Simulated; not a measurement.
# Europium, bcc under PBE: how the k-point mesh moves the result

Aim: find which k-point mesh is enough for energy and pressure and moments. The geometry was relaxed under PBE beforehand and stays fixed; 8 values are run, from 2×2×2 to 15×15×15. Wanted are the values from which on the energy stays within 10 and 1 meV/atom, and the pressure within 0.5 GPa, of the last run. Within the series other settings stay, but some runs also write fields, which adds to their time. The moments start as that relaxation left them.

Method: DFT PBE, plane waves with PAW, scalar-relativistic.

1 further run of the same task is left out (set aside as unsound or not needed).

**1. The system as given**

It takes space group Im-3m (No. 229, cubic). Conventional cell: a = 4.388 Å, b = 4.388 Å, c = 4.388 Å, α = 90.00°, β = 90.00°, γ = 90.00°. Eu (site symmetry m-3m) has 8 Eu at 3.80 Å as nearest neighbours.

As a file:

```cif
data_structure
_symmetry_space_group_name_H-M 'P 1'
_symmetry_Int_Tables_number 1
_cell_length_a 3.8000
_cell_length_b 3.8000
_cell_length_c 3.8000
_cell_angle_alpha 109.471
_cell_angle_beta 109.471
_cell_angle_gamma 109.471
_cell_volume 42.24
loop_
_atom_site_label
_atom_site_type_symbol
_atom_site_fract_x
_atom_site_fract_y
_atom_site_fract_z
_atom_site_occupancy
Eu1 Eu 0.00000 0.00000 0.00000 1
```

The atoms start with moments of +7.02 μB.

**2. Run at 2×2×2**

The run at 2×2×2.

input.yaml

```yaml
crystal:
  lattice:
    - [-2.1939508085, 2.1939508085, 2.1939508085]
    - [2.1939508085, -2.1939508085, 2.1939508085]
    - [2.1939508085, 2.1939508085, -2.1939508085]
  atoms:
    - { symbol: Eu, position: [0.0, 0.0, 0.0], spin: 7.02 }
hamiltonian:
  xc: pbe
  pseudopotentials:
    kind: paw
    paw:
      Eu: "pseudopotentials/Eu.paw"
basis:
  ecutwfc: 420
  fft_grid_basis: typed
kpoints:
  mp_grid: { grid: [2, 2, 2], shift: [0, 0, 0] }
magnetization:
  spin_polarized: true
scf:
  occupations: { method: fermi_dirac, width: 0.05 }
  lower_state_search: "off"
output:
  stress: true
```

Launch:

```
> dft run input.yaml --threads 1 --pin off --max-ram 3584MiB --backend cpu --events-out ev --progress --plain --runs-dir out
```

**3. Run at 3×3×3**

The run at 3×3×3.

Edit input.yaml of step 2 so:

```diff
@@ -17,3 +17,3 @@
 kpoints:
-  mp_grid: { grid: [2, 2, 2], shift: [0, 0, 0] }
+  mp_grid: { grid: [3, 3, 3], shift: [0, 0, 0] }
 magnetization:
```

**4. Run at 4×4×4**

The run at 4×4×4.

Edit input.yaml of step 3 so:

```diff
@@ -17,3 +17,3 @@
 kpoints:
-  mp_grid: { grid: [3, 3, 3], shift: [0, 0, 0] }
+  mp_grid: { grid: [4, 4, 4], shift: [0, 0, 0] }
 magnetization:
```

**5. Run at 5×5×5**

The run at 5×5×5.

Edit input.yaml of step 4 so:

```diff
@@ -17,3 +17,3 @@
 kpoints:
-  mp_grid: { grid: [4, 4, 4], shift: [0, 0, 0] }
+  mp_grid: { grid: [5, 5, 5], shift: [0, 0, 0] }
 magnetization:
```

**6. Run at 6×6×6**

The run at 6×6×6.

Edit input.yaml of step 5 so:

```diff
@@ -17,3 +17,3 @@
 kpoints:
-  mp_grid: { grid: [5, 5, 5], shift: [0, 0, 0] }
+  mp_grid: { grid: [6, 6, 6], shift: [0, 0, 0] }
 magnetization:
@@ -25 +25,5 @@
   stress: true
+  write_density: true
+  write_potential: true
+  elf: true
+  volumetric_format: npy
```

**7. Run at 8×8×8**

The run at 8×8×8.

Edit input.yaml of step 6 so:

```diff
@@ -17,3 +17,3 @@
 kpoints:
-  mp_grid: { grid: [6, 6, 6], shift: [0, 0, 0] }
+  mp_grid: { grid: [8, 8, 8], shift: [0, 0, 0] }
 magnetization:
```

**8. Run at 11×11×11**

The run at 11×11×11.

Edit input.yaml of step 7 so:

```diff
@@ -17,3 +17,3 @@
 kpoints:
-  mp_grid: { grid: [8, 8, 8], shift: [0, 0, 0] }
+  mp_grid: { grid: [11, 11, 11], shift: [0, 0, 0] }
 magnetization:
@@ -25,5 +25 @@
   stress: true
-  write_density: true
-  write_potential: true
-  elf: true
-  volumetric_format: npy
```

**9. Run at 15×15×15**

The run at 15×15×15.

Edit input.yaml of step 8 so:

```diff
@@ -17,3 +17,3 @@
 kpoints:
-  mp_grid: { grid: [11, 11, 11], shift: [0, 0, 0] }
+  mp_grid: { grid: [15, 15, 15], shift: [0, 0, 0] }
 magnetization:
```

(Steps that only read results are left out.)

What does the calculation give? Wanted: pressure at 15×15×15.

**Answer**, as computed:

```
                                     quantity             value
E(σ → 0) stays within 10 meV/atom of 15×15×15     from 6×6×6 on
             E(σ → 0) stays within 1 meV/atom  from 11×11×11 on
                pressure stays within 0.5 GPa     from 5×5×5 on
                         pressure at 15×15×15         -0.04 GPa
              CPU time, dearest over cheapest                14
```

**Reading.** The far end, 2×2×2, lies -593.9 meV/atom and -8.2 GPa from the yardstick. Convergence in k is not monotonic; the energy swings about its limit. From 11×11×11 on, the energy holds to 1 meV/atom. A Fermi surface needs many points. The largest moment goes from 7.02 μB at 15×15×15 to 6.80 μB at 2×2×2. The last mesh is only the yardstick of this series and isn't shown to be converged. The cell taken over is 10 % smaller than the measured one (47.13 Å³/atom, COD), which weighs on all values here. With an open f shell the SCF can settle in more than one state, and the one found may not be the lowest.

**Sources of the measured values.**

Europium metal is divalent at ambient pressure and becomes antiferromagnetic below a Néel temperature of 90 K, a value quoted from earlier work [2].

The metal is very soft. Synchrotron X-ray diffraction in a diamond anvil cell, on a polycrystalline sample of 99.98% purity at room temperature without a pressure medium, gave a bulk modulus of 10.9 ± 0.6 GPa and a pressure derivative of 3.0 ± 0.2 [1]. Both come from one third-order Birch–Murnaghan fit to the volumes of the bcc phase up to 12 GPa [1], so the two parameters are correlated. A later paper quotes a bulk modulus of 11 GPa from the literature [2], which is not necessarily an independent measurement. The room-temperature modulus belongs to the paramagnetic state and is lowered by thermal expansion relative to a static lattice. At room temperature the bcc structure transforms abruptly to hcp near 12 GPa [1].

The ¹⁵¹Eu Mössbauer isomer shift is −7.33 mm/s at ambient pressure, again an earlier value [2]. It rises under compression, reflecting a growing s-electron density at the nucleus [2]. Synchrotron Mössbauer spectroscopy gives an initial slope of about 0.35 mm/s per GPa up to 10 GPa, both at 44 K and at ambient temperature; earlier measurements to 1.6 GPa gave 0.48 ± 0.05 mm/s per GPa [2]. The different pressure ranges may account for part of the gap.

Sources

[1] "Pressure-Induced Structure Transitions in Eu Metal to 92 GPa" (2010, arXiv:1012.3782)
[2] "Synchrotron x-ray spectroscopy studies of valence and magnetic state in europium metal to extreme pressures" (2012, arXiv:1203.3387)

Cost: 9 timed runs behind this took 1.4 to 20 s of wall time each (median 5.2 s), on one thread of Intel Xeon Platinum 8259CL (Skylake/Cascade Lake). The hosts were shared, so the times are rough. The program was a development build.
